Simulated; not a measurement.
# CHSi (doublet): from Hartree-Fock to the top rungs at distance Si1–C2 = 2.356 Å, 6-31G, part 2 of 2

Gaussian basis; 6-31G, core rule «outside noble gas», up to 6 orbitals frozen. The steps go on from the part before.

## Step 11: CASSCF and MRCISD+Q, 3 electrons in 3 orbitals

Input file in.yaml:

```yaml
crystal:
  periodic: [false, false, false]
  atoms:
    - {symbol: Si, position_ang: [0.000000, 0.000000, 0.285489]}
    - {symbol: C, position_ang: [0.000000, 0.000000, -2.070511]}
    - {symbol: H, position_ang: [0.000000, 0.000000, 1.785022]}
basis:
  gaussian: {orbitals: 6-31G}
magnetization: {spin_polarized: false, initial_magnetization: 1}
correlation: {method: fic_mrcisd_q, electrons: outside_noble_gas, active_space: {window: {electrons: 3, orbitals: 3}}}
```

Launch:

```sh
$ dft run in.yaml --threads 1 --pin off --events-out ev --progress --plain --max-ram 2393MiB
```

Output, shortened:

```text
Functional definition: HF
  name "HF"
  cite "Fock, Z. Phys. 61, 126 (1930) doi:10.1007/BF01340294"
  parent pbe
[...]
299 factors; integrals over basis functions are off by at most 2.0e-4 eV
[...]
mean field -8898.21189615 eV, -327.0032557588 hartree, gradient 1.8e-6 eV, S^2 0.750000; 12 other end points of the search recorded, 0 dependent functions left out
reference -8898.21189615 eV, -327.0032557588 hartree; 11, 10 occupied and 13, 14 virtual orbitals, 299 factors
state -8900.16093157 eV, -327.0748814896 hartree
contracted CI cycle   1: correlation 0.00000000 eV, 0.0000000000 hartree, residual 9.99e0 eV
contracted CI cycle   2: correlation -2.50170430 eV, -0.0919359374 hartree, residual 2.36e0 eV
contracted CI cycle   3: correlation -2.68303276 eV, -0.0985996353 hartree, residual 1.06e0 eV
contracted CI cycle   4: correlation -2.72639257 eV, -0.1001930790 hartree, residual 6.19e-1 eV
contracted CI cycle   5: correlation -2.74264676 eV, -0.1007904095 hartree, residual 3.86e-1 eV
contracted CI cycle   6: correlation -2.74810126 eV, -0.1009908587 hartree, residual 1.80e-1 eV
contracted CI cycle   7: correlation -2.74921679 eV, -0.1010318536 hartree, residual 8.73e-2 eV
contracted CI cycle   8: correlation -2.74945602 eV, -0.1010406450 hartree, residual 4.00e-2 eV
contracted CI cycle   9: correlation -2.74949802 eV, -0.1010421886 hartree, residual 1.16e-2 eV
contracted CI cycle  10: correlation -2.74950192 eV, -0.1010423319 hartree, residual 3.84e-3 eV
contracted CI cycle  11: correlation -2.74950240 eV, -0.1010423496 hartree, residual 1.68e-3 eV
contracted CI cycle  12: correlation -2.74950250 eV, -0.1010423533 hartree, residual 8.02e-4 eV
state -8900.16093157 eV, -327.0748814896 hartree; corrected -8903.28503182 eV, -327.1896900561 hartree
Total energy: -8903.28503182 eV, -327.1896900561 hartree
```

It took 0.84 s on 1 thread of Arm Neoverse V1, shared host.

From the report: 5 determinants; active occupations 1.46, 1.00, 0.54.

## Step 12: CASSCF and NEVPT2, 3 electrons in 3 orbitals

Edit in.yaml of step 11 so:

```diff
@@ -9,2 +9,2 @@
 magnetization: {spin_polarized: false, initial_magnetization: 1}
-correlation: {method: fic_mrcisd_q, electrons: outside_noble_gas, active_space: {window: {electrons: 3, orbitals: 3}}}
+correlation: {method: sc_nevpt2, electrons: outside_noble_gas, active_space: {window: {electrons: 3, orbitals: 3}}}
```

The command is unchanged.

Output, shortened:

```text
Functional definition: HF
  name "HF"
  cite "Fock, Z. Phys. 61, 126 (1930) doi:10.1007/BF01340294"
  parent pbe
[...]
299 factors; integrals over basis functions are off by at most 2.0e-4 eV
[...]
mean field -8898.21189615 eV, -327.0032557588 hartree, gradient 1.8e-6 eV, S^2 0.750000; 12 other end points of the search recorded, 0 dependent functions left out
reference -8898.21189615 eV, -327.0032557588 hartree; 11, 10 occupied and 13, 14 virtual orbitals, 299 factors
state -8900.16093157 eV, -327.0748814896 hartree
state -8900.16093157 eV, -327.0748814896 hartree; corrected -8902.14264897 eV, -327.1477082605 hartree
Total energy: -8902.14264897 eV, -327.1477082605 hartree
```

Run time: 0.72 s. Hardware: 1 thread of Arm Neoverse V1, shared host.

From the report: 5 determinants; active occupations 1.46, 1.00, 0.54.

## Step 13: CASSCF and MRCISD+Q, 9 electrons in 9 orbitals

Edit in.yaml of step 12 so:

```diff
@@ -9,2 +9,2 @@
 magnetization: {spin_polarized: false, initial_magnetization: 1}
-correlation: {method: sc_nevpt2, electrons: outside_noble_gas, active_space: {window: {electrons: 3, orbitals: 3}}}
+correlation: {method: fic_mrcisd_q, electrons: outside_noble_gas, active_space: {window: {electrons: 9, orbitals: 9}, shells: [{species: C, l: s, shell: 2}, {species: C, l: p, shell: 2}, {species: H, l: s, shell: 1}, {species: Si, l: s, shell: 3}, {species: Si, l: p, shell: 3}]}}
```

Launched as before.

Output, shortened:

```text
Functional definition: HF
  name "HF"
  cite "Fock, Z. Phys. 61, 126 (1930) doi:10.1007/BF01340294"
  parent pbe
[...]
503 factors; integrals over basis functions are off by at most 4.9e-8 eV
[...]
mean field -8898.21195838 eV, -327.0032580458 hartree, gradient 1.8e-6 eV, S^2 0.750000; 12 other end points of the search recorded, 0 dependent functions left out
reference -8898.21195838 eV, -327.0032580458 hartree; 11, 10 occupied and 13, 14 virtual orbitals, 503 factors
state -8902.40949442 eV, -327.1575146500 hartree
contracted CI cycle   1: correlation 0.00000000 eV, 0.0000000000 hartree, residual 7.13e0 eV
contracted CI cycle   2: correlation -1.03706758 eV, -0.0381115305 hartree, residual 1.65e0 eV
contracted CI cycle   3: correlation -1.08797243 eV, -0.0399822494 hartree, residual 3.99e-1 eV
contracted CI cycle   4: correlation -1.09064982 eV, -0.0400806417 hartree, residual 1.14e-1 eV
contracted CI cycle   5: correlation -1.09089611 eV, -0.0400896926 hartree, residual 2.77e-2 eV
contracted CI cycle   6: correlation -1.09091115 eV, -0.0400902455 hartree, residual 7.14e-3 eV
contracted CI cycle   7: correlation -1.09091214 eV, -0.0400902817 hartree, residual 1.76e-3 eV
contracted CI cycle   8: correlation -1.09091220 eV, -0.0400902839 hartree, residual 4.42e-4 eV
state -8902.40949442 eV, -327.1575146500 hartree; corrected -8903.52952927 eV, -327.1986751718 hartree
Total energy: -8903.52952927 eV, -327.1986751718 hartree
Checks for a lower state left out: starts, orbital_swaps
```

Wall time 6 s (1 thread of Arm Neoverse V1, shared host); peak memory 0.29 GiB.

From the report: 3,960 determinants; active occupations 1.97, 1.96, 1.85, 1.68, 0.91, 0.32, 0.15, 0.12, 0.03.

## Step 14: CASSCF and NEVPT2, 9 electrons in 9 orbitals

Input file in.yaml:

```yaml
crystal:
  periodic: [false, false, false]
  atoms:
    - {symbol: Si, position_ang: [0.000000, 0.000000, 0.285489]}
    - {symbol: C, position_ang: [0.000000, 0.000000, -2.070511]}
    - {symbol: H, position_ang: [0.000000, 0.000000, 1.785022]}
basis:
  gaussian: {orbitals: 6-31G}
magnetization: {spin_polarized: false, initial_magnetization: 1}
correlation: {method: sc_nevpt2, electrons: outside_noble_gas, active_space: {window: {electrons: 9, orbitals: 9}, shells: [{species: C, l: s, shell: 2}, {species: C, l: p, shell: 2}, {species: H, l: s, shell: 1}, {species: Si, l: s, shell: 3}, {species: Si, l: p, shell: 3}]}}
```

Launched as before.

Output, shortened:

```text
Functional definition: HF
  name "HF"
  cite "Fock, Z. Phys. 61, 126 (1930) doi:10.1007/BF01340294"
  parent pbe
[...]
503 factors; integrals over basis functions are off by at most 4.9e-8 eV
[...]
mean field -8898.21195838 eV, -327.0032580458 hartree, gradient 1.8e-6 eV, S^2 0.750000; 12 other end points of the search recorded, 0 dependent functions left out
reference -8898.21195838 eV, -327.0032580458 hartree; 11, 10 occupied and 13, 14 virtual orbitals, 503 factors
state -8902.40949442 eV, -327.1575146500 hartree
state -8902.40949442 eV, -327.1575146500 hartree; corrected -8903.21326925 eV, -327.1870528302 hartree
Total energy: -8903.21326925 eV, -327.1870528302 hartree
Checks for a lower state left out: starts, orbital_swaps
```

Wall time 4.4 s (1 thread of Arm Neoverse V1, shared host).

From the report: 3,960 determinants; active occupations 1.97, 1.96, 1.85, 1.68, 0.91, 0.32, 0.15, 0.12, 0.03.

## Step 15: Full CI

Input file in.yaml:

```yaml
crystal:
  periodic: [false, false, false]
  atoms:
    - {symbol: Si, position_ang: [0.000000, 0.000000, 0.285489]}
    - {symbol: C, position_ang: [0.000000, 0.000000, -2.070511]}
    - {symbol: H, position_ang: [0.000000, 0.000000, 1.785022]}
basis:
  gaussian: {orbitals: 6-31G}
magnetization: {spin_polarized: false, initial_magnetization: 1}
correlation: {method: fci, electrons: outside_noble_gas}
```

Launched as before.

Output, shortened:

```text
Functional definition: HF
  name "HF"
  cite "Fock, Z. Phys. 61, 126 (1930) doi:10.1007/BF01340294"
  parent pbe
[...]
503 factors; integrals over basis functions are off by at most 4.9e-8 eV
[...]
mean field -8898.21195838 eV, -327.0032580458 hartree, gradient 1.8e-6 eV, S^2 0.750000; 12 other end points of the search recorded, 0 dependent functions left out
[...]
determinant -8898.21195838 eV, -327.0032580458 hartree, with singles and doubles -8902.97740725 eV, -327.1783850615 hartree
determinant -8898.13129374 eV, -327.0002936750 hartree, with singles and doubles -8902.90762428 eV, -327.1758205849 hartree
determinant -8897.51045479 eV, -326.9774782644 hartree, with singles and doubles -8902.91937628 eV, -327.1762524627 hartree
determinant -8898.21195838 eV, -327.0032580458 hartree, with singles and doubles -8903.02763062 eV, -327.1802307363 hartree
determinant -8898.13129374 eV, -327.0002936750 hartree, with singles and doubles -8903.07423158 eV, -327.1819432903 hartree
determinant -8897.51045479 eV, -326.9774782644 hartree, with singles and doubles -8902.99011606 eV, -327.1788521019 hartree
unrestricted determinant -8900.17616438 eV, -327.0754412847 hartree, S^2 1.7612
6 core orbitals not correlated: weight in the atoms' cores, before any rotation towards them, 1.000 or more for the frozen orbitals, at most 0.000 for the correlated occupied ones
reference -8898.21195838 eV, -327.0032580458 hartree; 5, 4 occupied and 13, 14 virtual orbitals, 503 factors
state -8903.54619651 eV, -327.1992876812 hartree
6 core orbitals not correlated: weight in the atoms' cores, before any rotation towards them, 1.000 or more for the frozen orbitals, at most 0.000 for the correlated occupied ones
state -8903.54634276 eV, -327.1992930558 hartree
Total energy: -8903.54634276 eV, -327.1992930558 hartree
```

Wall time 7.8 min (1 thread of Arm Neoverse V1, shared host); peak memory 0.81 GiB.

From the report: 6,554,240 determinants, symmetry B2.

## Step 16: Natural occupations

Natural occupations of the FCI state about the gap (report; correlated orbitals 1 to 10): 1.963, 1.952, 1.846, 1.655, 0.909, 0.339, 0.147, 0.121, 0.027, 0.009. The count of effectively unpaired electrons, Σ n²(2 − n)², is 1.85; a single determinant of this spin has 1.

## Step 17: All levels against the top one

The yardstick is full CI for this spin, exact in this basis with these frozen cores. Rows without a time come out of other runs: HF, MP2 and CCSD of CCSD(T), CCSDT of CCSDT(Q), CASSCF and MRCISD of the multireference runs.

```
          method  energy from the lowest RHF (kJ/mol)  from FCI (kJ/mol)     time
             UHF                               -189.5             +325.2         
            RMP2                               -375.0             +139.7         
            UMP2                               -366.6             +148.1         
            CISD                               -400.6             +114.1   0.99 s
           RCCSD                               -467.2              +47.5         
           UCCSD                               -474.9              +39.8         
        RCCSD(T)                               -497.3              +17.4    2.8 s
        UCCSD(T)                               -491.3              +23.4    3.6 s
         BCCD(T)                               -492.6              +22.1    2.8 s
          RCCSDT                               -502.5              +12.2         
          UCCSDT                               -505.6               +9.1         
          CISDTQ                               -501.8              +12.9     17 s
       RCCSDT(Q)                               -511.6               +3.1    7.5 s
       UCCSDT(Q)                               -510.5               +4.2    8.5 s
         RCCSDTQ                               -512.4               +2.3  1.7 min
     CASSCF pair                               -188.1             +326.6         
     NEVPT2 pair                               -379.3             +135.4   0.72 s
     MRCISD pair                               -453.3              +61.4         
   MRCISD+Q pair                               -489.5              +25.2   0.84 s
  CASSCF valence                               -405.0             +109.7         
  NEVPT2 valence                               -482.6              +32.1    4.4 s
  MRCISD valence                               -510.3               +4.4         
MRCISD+Q valence                               -513.1               +1.6      6 s
             FCI                               -514.7                  0  7.8 min
```

Among the levels timed on like hardware and quicker than the yardstick, those that no quicker one beats, quickest first: NEVPT2 pair (0.72 s, +135.4 kJ/mol); MRCISD+Q pair (0.84 s, +25.2 kJ/mol); RCCSD(T) (2.8 s, +17.4 kJ/mol); MRCISD+Q valence (6 s, +1.6 kJ/mol).

Left out of the table: RHF (another determinant or state than the rows shown).

The program flags RCCSD(T), UCCSD(T), BCCD(T), RCCSDT(Q), RCCSDTQ as in doubt (see the logs), so those rows may rest on another solution; read them beside their warnings.

## Step 18: Results

What follows sums up all 2 parts.

| quantity | value |
| --- | --- |
| FCI below the RHF energy | -5.3344 eV |
| RMP2 from FCI | +139.7 kJ/mol |
| UMP2 from FCI | +148.1 kJ/mol |
| RCCSD from FCI | +47.5 kJ/mol |
| RCCSD(T) from FCI | +17.4 kJ/mol |
| UCCSD(T) from FCI | +23.4 kJ/mol |
| RCCSDT(Q) from FCI | +3.1 kJ/mol |
| UCCSDT(Q) from FCI | +4.2 kJ/mol |
| NEVPT2 pair from FCI | +135.4 kJ/mol |
| MRCISD+Q pair from FCI | +25.2 kJ/mol |
| NEVPT2 valence from FCI | +32.1 kJ/mol |
| levels within 1 kcal/mol (43 meV) | RCCSDT(Q), UCCSDT(Q), RCCSDTQ, MRCISD+Q valence |
| T1 diagnostic | 0.111 |
| effectively unpaired electrons | 1.85 |

What this shows: RCCSD(T) misses by +17.4 kJ/mol, 3.4 % of the correlation energy. CCSD(T) misses by +17.4 kJ/mol on the restricted determinant and by +23.4 kJ/mol on the unrestricted one; the two need not hold the same state or core. The occupations show strong static correlation (1.9 unpaired electrons where one determinant has 1). Of the multireference levels listed MRCISD+Q valence comes nearest in total energy (+1.6 kJ/mol), which doesn't show that its space is the better one. Coupled cluster took another determinant than the lowest Hartree-Fock one. These misses are within one basis, not against nature; the frozen cores of restricted and unrestricted runs differ, which can shift their rows.

For cost: MRCISD+Q valence gets within 1.6 kJ/mol in 6 s, where FCI took 7.8 min; the quickest level in the cost chart, NEVPT2 pair, takes 0.72 s and misses by 135.4 kJ/mol.
